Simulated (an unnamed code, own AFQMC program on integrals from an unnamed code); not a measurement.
# PF (triplet): AFQMC on the coupled-cluster ladder at distance F1–P2 = 1.771 Å, cc-pVDZ

Aim: compute PF (triplet) with auxiliary-field quantum Monte Carlo on the same integrals as coupled cluster, and set the energies side by side.

Computed with the unnamed code, Gaussian basis, and an in-house AFQMC program on its integrals; all values are calculated. Level: cc-pVDZ, frozen cores.

The runs, in order: PBE (unrestricted); r2SCAN (unrestricted); PBE0 (unrestricted); B3LYP (unrestricted); wB97M-V (unrestricted); B2PLYP (unrestricted); CCSD(T) on UHF; CCSDT(Q) on UHF; Phaseless AFQMC, CISD trial on UHF; Phaseless AFQMC, single-determinant trial on UHF; Free-projection AFQMC, CISD trial on UHF; Phaseless AFQMC, CID trial on UHF.

7 further runs of the same task are left out: 2 for a known fault of the program, 5 that didn't finish. Runs told in other sessions of the task aren't counted.

**1. The geometry**

The geometry derives from a PBE0/def2-TZVP stationary point (not a proven minimum). One bond is set to the value named and the two fragments are kept rigid.

2 atoms, charge 0, spin multiplicity 3.

Atoms are counted from 1 here; the program's logs count them from 0.

Bond lengths: F1–P2 1.771 Å.

**2. PBE (unrestricted)**

in.yaml reads:

```yaml
crystal:
  periodic: [false, false, false]
  atoms:
    - {symbol: F, position_ang: [0.000000, 0.000000, 0.000000]}
    - {symbol: P, position_ang: [0.000000, 0.000000, 1.771000]}
basis:
  gaussian: {orbitals: cc-pVDZ}
magnetization: {spin_polarized: true, initial_magnetization: 2}
hamiltonian: {xc: {name: PBE}}
output: {orbitals: {seedname: orbitals}}
```

Launch:

```console
dft run in.yaml --threads 1 --pin off --events-out ev --progress --plain --max-ram 1382MiB
```

Output:

```text
Functional definition: PBE
  name "PBE"
  cite "Perdew, Burke & Ernzerhof, Phys. Rev. Lett. 77, 3865 (1996) doi:10.1103/PhysRevLett.77.3865"
  parent pbe
  parameter kappa = 0.804
  parameter beta = 0.06672455060314922
  exchange = pbe_x(kappa = kappa, mu = beta*pi^2/3)
  correlation = pbe_c(beta = beta)
321 factors; integrals over basis functions are off by at most 8.5e-4 eV
mean field evaluation 1: about -11996.1215 eV, gradient 1.9e1 eV
mean field evaluation 2: about -11972.6053 eV, gradient 8.2e1 eV
mean field evaluation 4: about -11997.2641 eV, gradient 1.8e0 eV
mean field evaluation 8: about -11997.2827 eV, gradient 7.2e-2 eV
mean field -11997.28271112 eV, -440.8920075834 hartree, gradient 4.2e-5 eV, S^2 2.003590; 0 other end points of the search recorded, 0 dependent functions left out
reference -11997.28273212 eV, -440.8920083550 hartree; 13, 11 occupied and 19, 21 virtual orbitals, 321 factors
Total energy: -11997.28273212 eV, -440.8920083550 hartree
```

It took 0.3 s on 1 thread of Intel Xeon 6975P-C (Granite Rapids), shared host.

From the report: ⟨S²⟩ of the determinant 2.004 (pure triplet: 2.00).

**3. r2SCAN (unrestricted)**

Changes to in.yaml since step 2:

```diff
@@ -8,3 +8,2 @@
 magnetization: {spin_polarized: true, initial_magnetization: 2}
-hamiltonian: {xc: {name: PBE}}
-output: {orbitals: {seedname: orbitals}}
+hamiltonian: {xc: {name: r2SCAN}}
```

Launched as before.

Output:

```text
Functional definition: r2SCAN
  name "r2SCAN"
  cite "Furness, Kaplan, Ning, Perdew & Sun, J. Phys. Chem. Lett. 11, 8208 (2020) doi:10.1021/acs.jpclett.0c02405"
  cite "Furness, Kaplan, Ning, Perdew & Sun, J. Phys. Chem. Lett. 11, 9248 (2020) doi:10.1021/acs.jpclett.0c03077"
  parent r2scan
  parameter k0 = 0.174
  parameter k1 = 0.065
  parameter a1 = 4.9479
  exchange = r2scan_x(k0 = k0, k1 = k1, a1 = a1)
  correlation = r2scan_c
321 factors; integrals over basis functions are off by at most 8.5e-4 eV
mean field evaluation 1: about -12001.0965 eV, gradient 1.9e1 eV
mean field evaluation 2: about -11986.3524 eV, gradient 6.6e1 eV
mean field evaluation 4: about -12002.2480 eV, gradient 1.1e0 eV
mean field evaluation 8: about -12002.2591 eV, gradient 1.7e-2 eV
mean field -12002.25905401 eV, -441.0748848116 hartree, gradient 2.0e-5 eV, S^2 2.009115; 0 other end points of the search recorded, 0 dependent functions left out
reference -12002.25905983 eV, -441.0748850252 hartree; 13, 11 occupied and 19, 21 virtual orbitals, 321 factors
Total energy: -12002.25905983 eV, -441.0748850252 hartree
```

Run time: 0.63 s. Hardware: 1 thread of Intel Xeon 6975P-C (Granite Rapids), shared host.

From the report: ⟨S²⟩ of the determinant 2.009 (pure triplet: 2.00).

**4. PBE0 (unrestricted)**

Changes to in.yaml since step 3:

```diff
@@ -8,2 +8,3 @@
 magnetization: {spin_polarized: true, initial_magnetization: 2}
-hamiltonian: {xc: {name: r2SCAN}}
+hamiltonian: {xc: {name: PBE0}}
+output: {orbitals: {seedname: orbitals}}
```

Launched as before.

Output:

```text
Functional definition: PBE0
  name "PBE0"
  cite "Adamo & Barone, J. Chem. Phys. 110, 6158 (1999) doi:10.1063/1.478522"
  cite "Perdew, Burke & Ernzerhof, Phys. Rev. Lett. 77, 3865 (1996) doi:10.1103/PhysRevLett.77.3865"
  parent pbe
  parameter a = 0.25
  parameter kappa = 0.804
  parameter beta = 0.06672455060314922
  exchange = (1 - a)*pbe_x(kappa = kappa, mu = beta*pi^2/3) + a*exact_x
  correlation = pbe_c(beta = beta)
321 factors; integrals over basis functions are off by at most 8.5e-4 eV
mean field evaluation 1: about -11996.7779 eV, gradient 1.8e1 eV
mean field evaluation 2: about -11991.6353 eV, gradient 4.3e1 eV
mean field evaluation 4: about -11997.9156 eV, gradient 4.0e-1 eV
mean field evaluation 8: about -11997.9651 eV, gradient 6.0e-2 eV
mean field evaluation 16: about -11997.9652 eV, gradient 3.9e-5 eV
mean field -11997.96515569 eV, -440.9170869589 hartree, gradient 3.9e-5 eV, S^2 2.006229; 0 other end points of the search recorded, 0 dependent functions left out
reference -11997.96517156 eV, -440.9170875419 hartree; 13, 11 occupied and 19, 21 virtual orbitals, 321 factors
Total energy: -11997.96517156 eV, -440.9170875419 hartree
```

It took 0.39 s on 1 thread of Intel Xeon 6975P-C (Granite Rapids), shared host.

From the report: ⟨S²⟩ of the determinant 2.006 (pure triplet: 2.00).

**5. B3LYP (unrestricted)**

Changes to in.yaml since step 4:

```diff
@@ -8,3 +8,2 @@
 magnetization: {spin_polarized: true, initial_magnetization: 2}
-hamiltonian: {xc: {name: PBE0}}
-output: {orbitals: {seedname: orbitals}}
+hamiltonian: {xc: {name: B3LYP}}
```

Same command.

Output, shortened:

```text
Functional definition: B3LYP
  name "B3LYP"
  cite "Stephens, Devlin, Chabalowski & Frisch, J. Phys. Chem. 98, 11623 (1994) doi:10.1021/j100096a001"
  cite "Becke, Phys. Rev. A 38, 3098 (1988) doi:10.1103/PhysRevA.38.3098"
  cite "Lee, Yang & Parr, Phys. Rev. B 37, 785 (1988) doi:10.1103/PhysRevB.37.785"
  cite "Vosko, Wilk & Nusair, Can. J. Phys. 58, 1200 (1980) doi:10.1139/p80-159"
[...]
321 factors; integrals over basis functions are off by at most 8.5e-4 eV
[...]
mean field -12004.53672845 eV, -441.1585878032 hartree, gradient 4.1e-5 eV, S^2 2.004335; 0 other end points of the search recorded, 0 dependent functions left out
reference -12004.53687510 eV, -441.1585931927 hartree; 13, 11 occupied and 19, 21 virtual orbitals, 321 factors
Total energy: -12004.53687510 eV, -441.1585931927 hartree
```

It took 0.42 s on 1 thread of Intel Xeon 6975P-C (Granite Rapids), shared host.

From the report: ⟨S²⟩ of the determinant 2.004 (pure triplet: 2.00).

**6. wB97M-V (unrestricted)**

Changes to in.yaml since step 5:

```diff
@@ -8,2 +8,3 @@
 magnetization: {spin_polarized: true, initial_magnetization: 2}
-hamiltonian: {xc: {name: B3LYP}}
+hamiltonian: {xc: {name: wB97M-V}}
+output: {orbitals: {seedname: orbitals}}
```

Launched as before.

Output, shortened:

```text
Functional definition: wB97M-V
  name "wB97M-V"
  cite "Mardirossian & Head-Gordon, J. Chem. Phys. 144, 214110 (2016) doi:10.1063/1.4952647"
  cite "Becke, J. Chem. Phys. 107, 8554 (1997) doi:10.1063/1.475007"
  cite "Vydrov & Van Voorhis, J. Chem. Phys. 133, 244103 (2010) doi:10.1063/1.3521275"
  # Of w^i u^j: cxij and so on, Table III.
[...]
  gx(w, u) = 1 - cx + cx01*u + cx10*w
  gss(w, u) = css00 + css04*u^4 + css10*w + css20*w^2 + css43*w^4*u^3
  gos(w, u) = cos00 + cos10*w + (cos20 + cos21*u)*w^2 + (cos60 + cos61*u)*w^6
[...]
      + integral(e_c_pw_mod_opposite_spin*gos(b97_w_opposite, b97_u_opposite)) + vv10(b, c)
321 factors; integrals over basis functions are off by at most 8.5e-4 eV
74 factors; integrals over basis functions are off by at most 9.3e-6 eV
[...]
mean field -12002.82289820 eV, -441.0956057033 hartree, gradient 3.5e-5 eV, S^2 2.002504; 0 other end points of the search recorded, 0 dependent functions left out
reference -12002.82291870 eV, -441.0956064566 hartree; 13, 11 occupied and 19, 21 virtual orbitals, 321 factors
Total energy: -12002.82291870 eV, -441.0956064566 hartree
```

Wall time 1.4 s (1 thread of Intel Xeon 6975P-C (Granite Rapids), shared host).

From the report: ⟨S²⟩ of the determinant 2.003 (pure triplet: 2.00).

**7. B2PLYP (unrestricted)**

Changes to in.yaml since step 6:

```diff
@@ -8,3 +8,3 @@
 magnetization: {spin_polarized: true, initial_magnetization: 2}
-hamiltonian: {xc: {name: wB97M-V}}
-output: {orbitals: {seedname: orbitals}}
+hamiltonian: {xc: {name: B2PLYP}}
+correlation: {electrons: outside_noble_gas}
```

Same command.

Output, shortened:

```text
Functional definition: B2PLYP
  name "B2PLYP"
  cite "Grimme, J. Chem. Phys. 124, 034108 (2006) doi:10.1063/1.2148954"
  cite "Becke, Phys. Rev. A 38, 3098 (1988) doi:10.1103/PhysRevA.38.3098"
  cite "Lee, Yang & Parr, Phys. Rev. B 37, 785 (1988) doi:10.1103/PhysRevB.37.785"
[...]
321 factors; integrals over basis functions are off by at most 8.5e-4 eV
[...]
mean field -11996.21307684 eV, -440.8526992485 hartree, gradient 3.6e-6 eV, S^2 2.009540; 0 other end points of the search recorded, 0 dependent functions left out
6 core orbitals not correlated: weight in the atoms' cores, before any rotation towards them, 1.000 or more for the frozen orbitals, at most 0.000 for the correlated occupied ones
reference -11996.21317020 eV, -440.8527026797 hartree; 7, 5 occupied and 19, 21 virtual orbitals, 321 factors
second order -9.00302929 eV of doubles, -0.00000000 eV of singles
Total energy: -11998.64398811 eV, -440.9420335901 hartree
```

Wall time 0.45 s (1 thread of Intel Xeon 6975P-C (Granite Rapids), shared host).

From the report: ⟨S²⟩ of the determinant 2.010 (pure triplet: 2.00).

**8. CCSD(T) on UHF**

Changes to in.yaml since step 7:

```diff
@@ -8,3 +8,2 @@
 magnetization: {spin_polarized: true, initial_magnetization: 2}
-hamiltonian: {xc: {name: B2PLYP}}
-correlation: {electrons: outside_noble_gas}
+correlation: {method: ccsd_t, electrons: outside_noble_gas, hamiltonian_folder: ham}
```

Launched as before.

Output, shortened:

```text
Functional definition: HF
  name "HF"
  cite "Fock, Z. Phys. 61, 126 (1930) doi:10.1007/BF01340294"
  parent pbe
[...]
321 factors; integrals over basis functions are off by at most 8.5e-4 eV
[...]
mean field -11977.21157045 eV, -440.1544067683 hartree, gradient 2.7e-6 eV, S^2 2.025774; 0 other end points of the search recorded, 0 dependent functions left out
6 core orbitals not correlated: weight in the atoms' cores, before any rotation towards them, 1.000 or more for the frozen orbitals, at most 0.000 for the correlated occupied ones
reference -11977.21157045 eV, -440.1544067683 hartree; 7, 5 occupied and 19, 21 virtual orbitals, 321 factors
second order -7.24423194 eV of doubles, -0.00000000 eV of singles
cycle   1  -7.38150749 eV  change   -1.4e-1 eV  update   8.9e-2
[...]
cycle  11  -7.72562199 eV  change   -9.4e-6 eV  update   1.1e-5
perturbative correction -0.17196738 eV, -0.0063196847 hartree
Total energy: -11985.10915981 eV, -440.4446378244 hartree
```

Wall time 0.39 s (1 thread of Intel Xeon 6975P-C (Granite Rapids), shared host).

From the report: ⟨S²⟩ of the determinant 2.026 (pure triplet: 2.00); correlation -7.8976 eV; T1 0.023; largest double amplitude 0.07.

This run also writes the integrals to the folder ham.

**9. CCSDT(Q) on UHF**

Changes to in.yaml since step 8:

```diff
@@ -8,2 +8,2 @@
 magnetization: {spin_polarized: true, initial_magnetization: 2}
-correlation: {method: ccsd_t, electrons: outside_noble_gas, hamiltonian_folder: ham}
+correlation: {method: ccsdt_q, electrons: outside_noble_gas}
```

The command is unchanged.

Output, shortened:

```text
Functional definition: HF
  name "HF"
  cite "Fock, Z. Phys. 61, 126 (1930) doi:10.1007/BF01340294"
  parent pbe
[...]
540 factors; integrals over basis functions are off by at most 1.7e-7 eV
[...]
mean field -11977.21168773 eV, -440.1544110786 hartree, gradient 2.2e-6 eV, S^2 2.025775; 0 other end points of the search recorded, 0 dependent functions left out
6 core orbitals not correlated: weight in the atoms' cores, before any rotation towards them, 1.000 or more for the frozen orbitals, at most 0.000 for the correlated occupied ones
reference -11977.21168773 eV, -440.1544110786 hartree; 7, 5 occupied and 19, 21 virtual orbitals, 540 factors
second order -7.24425989 eV of doubles, -0.00000000 eV of singles
cycle   1  -7.38153020 eV  change   -1.4e-1 eV  update   9.7e-2
[...]
cycle  17  -7.91869918 eV  change    1.3e-7 eV  update   1.3e-6
perturbative correction -0.02165799 eV, -0.0007959163 hartree
Total energy: -11985.15204490 eV, -440.4462138221 hartree
```

It took 4.3 s on 1 thread of Intel Xeon 6975P-C (Granite Rapids), shared host.

From the report: ⟨S²⟩ of the determinant 2.026 (pure triplet: 2.00); correlation -7.9404 eV; T1 0.024; largest double amplitude 0.08.

[end of part 1 of 2]
